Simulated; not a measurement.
# MgNa (quartet): wave-function methods side by side, aug-cc-pVTZ, part 2 of 2

Gaussian basis; aug-cc-pVTZ, core rule «outside noble gas», up to 10 orbitals frozen.

### 6 CCSDT on ROHF

File in.yaml:

```yaml
crystal:
  periodic: [false, false, false]
  atoms:
    - {symbol: Na, position_ang: [0.000000, 0.000000, 0.000000]}
    - {symbol: Mg, position_ang: [0.000000, 0.000000, 3.241700]}
basis:
  gaussian: {orbitals: aug-cc-pVTZ}
magnetization: {spin_polarized: false, initial_magnetization: 3}
correlation: {method: ccsdt, electrons: outside_noble_gas}
```

On the command line:

```sh
$ dft run in.yaml --threads 1 --pin off --events-out ev --progress --plain --max-ram 2393MiB
```

Log:

```text
Functional definition: HF
  name "HF"
  cite "Fock, Z. Phys. 61, 126 (1930) doi:10.1007/BF01340294"
  parent pbe
  exchange = exact_x
  correlation = 0
1007 factors; integrals over basis functions are off by at most 2.5e-7 eV
mean field evaluation 1: about -9831.7677 eV, gradient 5.9e0 eV
mean field evaluation 2: about -9831.8213 eV, gradient 5.9e0 eV
mean field evaluation 4: about -9834.2878 eV, gradient 1.2e0 eV
mean field evaluation 8: about -9834.3723 eV, gradient 3.0e-1 eV
mean field evaluation 16: about -9834.3746 eV, gradient 1.9e-5 eV
mean field evaluation 32: about -9834.3505 eV, gradient 8.9e-1 eV
mean field evaluation 64: about -9834.3745 eV, gradient 6.5e-2 eV
mean field evaluation 96: about -9833.7118 eV, gradient 1.4e0 eV
mean field evaluation 128: about -9830.9827 eV, gradient 4.0e0 eV
mean field evaluation 160: about -9833.8773 eV, gradient 6.0e-1 eV
mean field evaluation 192: about -9832.1929 eV, gradient 1.5e0 eV
mean field evaluation 224: about -9830.6357 eV, gradient 1.3e0 eV
mean field evaluation 256: about -9832.1854 eV, gradient 3.1e-2 eV
mean field evaluation 288: about -9831.2278 eV, gradient 6.4e-1 eV
mean field evaluation 320: about -9826.1983 eV, gradient 6.8e-1 eV
mean field evaluation 352: about -9827.0103 eV, gradient 3.1e0 eV
mean field evaluation 384: about -9831.5568 eV, gradient 1.3e0 eV
mean field evaluation 416: about -9834.3737 eV, gradient 1.2e-1 eV
mean field evaluation 448: about -9833.3950 eV, gradient 1.5e-3 eV
mean field evaluation 480: about -9831.2119 eV, gradient 9.3e-1 eV
mean field evaluation 512: about -9831.0810 eV, gradient 4.2e-1 eV
mean field -9834.37464108 eV, -361.4066020812 hartree, gradient 2.7e-6 eV, S^2 3.750000; 17 other end points of the search recorded, 0 dependent functions left out
mean field evaluation 544: about -9834.3759 eV, gradient 5.7e-2 eV
mean field evaluation 576: about -9833.8943 eV, gradient 1.3e-4 eV
mean field evaluation 608: about -9833.4575 eV, gradient 2.3e0 eV
determinant -9834.37464108 eV, -361.4066020812 hartree, with singles and doubles -9834.75050838 eV, -361.4204149495 hartree
determinant -9833.89204459 eV, -361.3888669873 hartree, with singles and doubles -9834.07830540 eV, -361.3957119459 hartree
determinant -9833.39500196 eV, -361.3706010075 hartree, with singles and doubles -9833.80987650 eV, -361.3858473657 hartree
determinant -9832.70354892 eV, -361.3451905771 hartree, with singles and doubles -9833.12395293 eV, -361.3606401392 hartree
determinant -9832.18542118 eV, -361.3261497337 hartree, with singles and doubles -9832.44308643 eV, -361.3356187570 hartree
determinant -9831.34184128 eV, -361.2951487440 hartree, with singles and doubles -9831.62857110 eV, -361.3056858707 hartree
determinant -9831.20978852 eV, -361.2902958948 hartree, with no singles and doubles
determinant -9831.05983772 eV, -361.2847853046 hartree, with no singles and doubles
determinant -9834.37464108 eV, -361.4066020812 hartree, with singles and doubles -9834.74824689 eV, -361.4203318412 hartree
determinant -9833.89204459 eV, -361.3888669873 hartree, with singles and doubles -9834.08556366 eV, -361.3959786819 hartree
determinant -9833.39500196 eV, -361.3706010075 hartree, with singles and doubles -9833.80589647 eV, -361.3857011023 hartree
determinant -9832.70354892 eV, -361.3451905771 hartree, with singles and doubles -9833.11777789 eV, -361.3604132107 hartree
determinant -9832.18542118 eV, -361.3261497337 hartree, with singles and doubles -9832.44624354 eV, -361.3357347787 hartree
determinant -9831.34184128 eV, -361.2951487440 hartree, with singles and doubles -9831.63175797 eV, -361.3058029861 hartree
10 core orbitals not correlated: weight in the atoms' cores, before any rotation towards them, 1.000 or more for the frozen orbitals, at most 0.000 for the correlated occupied ones
reference -9834.37464108 eV, -361.4066020812 hartree; 3, 0 occupied and 87, 90 virtual orbitals, 1007 factors
second order -0.22131521 eV of doubles, -0.00000002 eV of singles
cycle   1  -0.30370270 eV  change   -8.2e-2 eV  update   4.6e-2
cycle   2  -0.37748553 eV  change   -7.4e-2 eV  update   2.5e-2
cycle   3  -0.38322942 eV  change   -5.7e-3 eV  update   7.2e-3
cycle   4  -0.38524755 eV  change   -2.0e-3 eV  update   2.8e-3
cycle   5  -0.38421502 eV  change    1.0e-3 eV  update   1.0e-3
cycle   6  -0.38414952 eV  change    6.6e-5 eV  update   4.3e-4
cycle   7  -0.38436602 eV  change   -2.2e-4 eV  update   1.5e-4
cycle   8  -0.38426384 eV  change    1.0e-4 eV  update   6.2e-5
cycle   9  -0.38428326 eV  change   -1.9e-5 eV  update   2.6e-5
cycle  10  -0.38429351 eV  change   -1.0e-5 eV  update   9.4e-6
cycle  11  -0.38429382 eV  change   -3.2e-7 eV  update   3.2e-6
cycle  12  -0.38429323 eV  change    5.9e-7 eV  update   1.2e-6
cycle  13  -0.38429328 eV  change   -4.5e-8 eV  update   3.4e-7
Total energy: -9834.75893436 eV, -361.4207245986 hartree
```

Wall time 76 s (1 thread of Arm Neoverse V2, shared host); peak memory 1.1 GiB.

From the report: correlation -0.3843 eV; T1 0.018; largest double amplitude 0.05.

### 7 CCSDT on UHF

in.yaml, as its differences from that of step 6:

```diff
@@ -7,3 +7,3 @@
   gaussian: {orbitals: aug-cc-pVTZ}
-magnetization: {spin_polarized: false, initial_magnetization: 3}
+magnetization: {spin_polarized: true, initial_magnetization: 3}
 correlation: {method: ccsdt, electrons: outside_noble_gas}
```

Same command.

Log:

```text
Functional definition: HF
  name "HF"
  cite "Fock, Z. Phys. 61, 126 (1930) doi:10.1007/BF01340294"
  parent pbe
  exchange = exact_x
  correlation = 0
1007 factors; integrals over basis functions are off by at most 2.5e-7 eV
mean field evaluation 1: about -9833.6552 eV, gradient 3.1e0 eV
mean field evaluation 2: about -9833.7356 eV, gradient 3.1e0 eV
mean field evaluation 4: about -9834.3262 eV, gradient 7.5e-1 eV
mean field evaluation 8: about -9834.3689 eV, gradient 2.5e-1 eV
mean field evaluation 16: about -9834.3768 eV, gradient 1.6e-5 eV
mean field evaluation 32: about -9834.3768 eV, gradient 5.3e-3 eV
mean field evaluation 64: about -9833.8943 eV, gradient 3.0e-3 eV
mean field evaluation 96: about -9834.3760 eV, gradient 5.9e-2 eV
mean field evaluation 128: about -9834.3717 eV, gradient 4.6e-1 eV
mean field evaluation 160: about -9834.3768 eV, gradient 1.6e-6 eV
mean field evaluation 192: about -9834.3768 eV, gradient 1.2e-3 eV
mean field evaluation 224: about -9833.3959 eV, gradient 7.7e-4 eV
mean field evaluation 256: about -9832.7052 eV, gradient 1.7e-1 eV
mean field evaluation 288: about -9832.1876 eV, gradient 3.7e-2 eV
mean field evaluation 320: about -9831.8766 eV, gradient 3.8e-1 eV
mean field evaluation 352: about -9831.6488 eV, gradient 1.2e-1 eV
mean field evaluation 384: about -9831.3466 eV, gradient 3.6e-1 eV
mean field evaluation 416: about -9831.7013 eV, gradient 1.7e0 eV
mean field evaluation 448: about -9831.3434 eV, gradient 3.6e-3 eV
mean field evaluation 480: about -9834.3764 eV, gradient 4.3e-2 eV
mean field evaluation 512: about -9833.3959 eV, gradient 1.3e-3 eV
mean field evaluation 544: about -9829.4941 eV, gradient 4.7e0 eV
mean field evaluation 576: about -9831.9584 eV, gradient 2.9e0 eV
mean field evaluation 608: about -9832.5226 eV, gradient 2.3e0 eV
mean field evaluation 640: about -9832.1877 eV, gradient 8.0e-4 eV
mean field -9834.37678251 eV, -361.4066807773 hartree, gradient 1.6e-6 eV, S^2 3.750080; 22 other end points of the search recorded, 0 dependent functions left out
determinant -9834.37678251 eV, -361.4066807773 hartree, with singles and doubles -9834.75363815 eV, -361.4205299665 hartree
determinant -9833.89434700 eV, -361.3889515993 hartree, with singles and doubles -9834.08177588 eV, -361.3958394837 hartree
determinant -9833.39593577 eV, -361.3706353242 hartree, with singles and doubles -9833.81067690 eV, -361.3858767796 hartree
determinant -9832.70476495 eV, -361.3452352652 hartree, with singles and doubles -9833.12019872 eV, -361.3605021746 hartree
determinant -9832.44769942 eV, -361.3357882811 hartree, with singles and doubles -9832.79615128 eV, -361.3485936510 hartree
determinant -9832.18774136 eV, -361.3262349987 hartree, with singles and doubles -9832.44516113 eV, -361.3356950007 hartree
determinant -9831.89365898 eV, -361.3154276708 hartree, with singles and doubles -9832.12873142 eV, -361.3240664234 hartree
determinant -9831.85560194 eV, -361.3140291002 hartree, with singles and doubles -9832.05524936 eV, -361.3213660076 hartree
determinant -9831.65351492 eV, -361.3066025391 hartree, with singles and doubles -9832.01657606 eV, -361.3199447901 hartree
determinant -9831.34341531 eV, -361.2952065887 hartree, with singles and doubles -9831.63157179 eV, -361.3057961441 hartree
10 core orbitals not correlated: weight in the atoms' cores, before any rotation towards them, 1.000 or more for the frozen orbitals, at most 0.000 for the correlated occupied ones
reference -9834.37678251 eV, -361.4066807773 hartree; 3, 0 occupied and 87, 90 virtual orbitals, 1007 factors
second order -0.22122114 eV of doubles, -0.00000000 eV of singles
cycle   1  -0.30358073 eV  change   -8.2e-2 eV  update   4.6e-2
cycle   2  -0.37735473 eV  change   -7.4e-2 eV  update   2.5e-2
cycle   3  -0.38311549 eV  change   -5.8e-3 eV  update   7.3e-3
cycle   4  -0.38514005 eV  change   -2.0e-3 eV  update   2.8e-3
cycle   5  -0.38410323 eV  change    1.0e-3 eV  update   1.0e-3
cycle   6  -0.38403939 eV  change    6.4e-5 eV  update   4.3e-4
cycle   7  -0.38425610 eV  change   -2.2e-4 eV  update   1.5e-4
cycle   8  -0.38415370 eV  change    1.0e-4 eV  update   6.2e-5
cycle   9  -0.38417321 eV  change   -2.0e-5 eV  update   2.6e-5
cycle  10  -0.38418340 eV  change   -1.0e-5 eV  update   9.4e-6
cycle  11  -0.38418376 eV  change   -3.6e-7 eV  update   3.2e-6
cycle  12  -0.38418310 eV  change    6.6e-7 eV  update   1.2e-6
cycle  13  -0.38418320 eV  change   -1.1e-7 eV  update   3.4e-7
Total energy: -9834.76096571 eV, -361.4207992495 hartree
```

Wall time 63 s (1 thread of Arm Neoverse V2, shared host); peak memory 1.1 GiB.

From the report: ⟨S²⟩ of the determinant 3.750 (pure quartet: 3.75); correlation -0.3842 eV; T1 0.018; largest double amplitude 0.05.

### 8 Full CI

File in.yaml:

```yaml
crystal:
  periodic: [false, false, false]
  atoms:
    - {symbol: Na, position_ang: [0.000000, 0.000000, 0.000000]}
    - {symbol: Mg, position_ang: [0.000000, 0.000000, 3.241700]}
basis:
  gaussian: {orbitals: aug-cc-pVTZ}
magnetization: {spin_polarized: false, initial_magnetization: 3}
correlation: {method: fci, electrons: outside_noble_gas}
```

Same command.

Log:

```text
Functional definition: HF
  name "HF"
  cite "Fock, Z. Phys. 61, 126 (1930) doi:10.1007/BF01340294"
  parent pbe
  exchange = exact_x
  correlation = 0
1007 factors; integrals over basis functions are off by at most 2.5e-7 eV
mean field evaluation 1: about -9831.7677 eV, gradient 5.9e0 eV
mean field evaluation 2: about -9831.8213 eV, gradient 5.9e0 eV
mean field evaluation 4: about -9834.2878 eV, gradient 1.2e0 eV
mean field evaluation 8: about -9834.3723 eV, gradient 3.0e-1 eV
mean field evaluation 16: about -9834.3746 eV, gradient 1.9e-5 eV
mean field evaluation 32: about -9834.3746 eV, gradient 6.2e-5 eV
mean field evaluation 64: about -9833.7481 eV, gradient 3.9e0 eV
mean field evaluation 96: about -9833.9317 eV, gradient 3.5e-1 eV
mean field -9834.37464108 eV, -361.4066020812 hartree, gradient 2.7e-6 eV, S^2 3.750000; 11 other end points of the search recorded, 0 dependent functions left out
mean field evaluation 128: about -9834.3325 eV, gradient 7.7e-1 eV
mean field evaluation 160: about -9834.3661 eV, gradient 3.0e-1 eV
mean field evaluation 192: about -9833.9357 eV, gradient 3.4e-1 eV
mean field evaluation 224: about -9834.3764 eV, gradient 1.1e-1 eV
10 core orbitals not correlated: weight in the atoms' cores, before any rotation towards them, 1.000 or more for the frozen orbitals, at most 0.000 for the correlated occupied ones
reference -9834.37464108 eV, -361.4066020812 hartree; 3, 0 occupied and 87, 90 virtual orbitals, 1007 factors
state -9834.75888734 eV, -361.4207228708 hartree
Total energy: -9834.75888734 eV, -361.4207228708 hartree
```

Wall time 12 s (1 thread of Arm Neoverse V2, shared host); peak memory 0.33 GiB.

From the report: 29,392 determinants, symmetry B2.

### 9 How many determinants matter

Natural occupations of the FCI state about the gap (report; correlated orbitals 1 to 10): 0.987, 0.969, 0.968, 0.022, 0.021, 0.006, 0.006, 0.005, 0.005, 0.005. The count of effectively unpaired electrons, Σ n²(2 − n)², is 3.00; a single determinant of this spin has 3.

### 10 The ladder

The yardstick is full CI for this spin, exact in this basis with these frozen cores. Rows without a time are mean-field rows or come out of runs for another level: lower rungs of the coupled-cluster runs, or the Hartree-Fock search. The times of RCCSD(T), UCCSD(T) include forces.

Differences are taken before rounding.

```tsv
method	energy from the lowest ROHF (meV)	from FCI (meV)	time
ROHF	0.0	+384.3	
UHF	-2.1	+382.1	
RMP2	-221.3	+162.9	
UMP2	-223.4	+160.9	
RCCSD	-374.1	+10.2	
UCCSD	-376.1	+8.1	
RCCSD(T)	-380.5	+3.8	30 s
UCCSD(T)	-382.5	+1.7	41 s
BCCD(T)	-380.6	+3.7	18 s
RCCSDT	-384.3	0.0	76 s
UCCSDT	-386.3	-2.1	63 s
FCI	-384.3	0	12 s
```

### 11 Results

What follows sums up all 2 parts.

| quantity | value |
| --- | --- |
| FCI from the ROHF energy | -0.3843 eV |
| RMP2 from FCI | +162.9 meV |
| UMP2 from FCI | +160.9 meV |
| RCCSD from FCI | +10.2 meV |
| RCCSD(T) from FCI | +3.8 meV |
| UCCSD(T) from FCI | +1.7 meV |
| levels within 1 kcal/mol (43 meV) | RCCSD, UCCSD, RCCSD(T), UCCSD(T), BCCD(T), RCCSDT, UCCSDT |
| T1 diagnostic | 0.017 |
| effectively unpaired electrons | 3.00 |

What this shows: RCCSD(T) lands +3.8 meV from the yardstick (1.0 % of the correlation energy). One determinant dominates. These misses are within one basis, not against nature; the frozen cores of restricted and unrestricted runs differ, which can shift their rows.

Levels on UHF freeze UHF's core orbitals, full CI those of ROHF, so the U rows can settle a little off it for that reason alone.
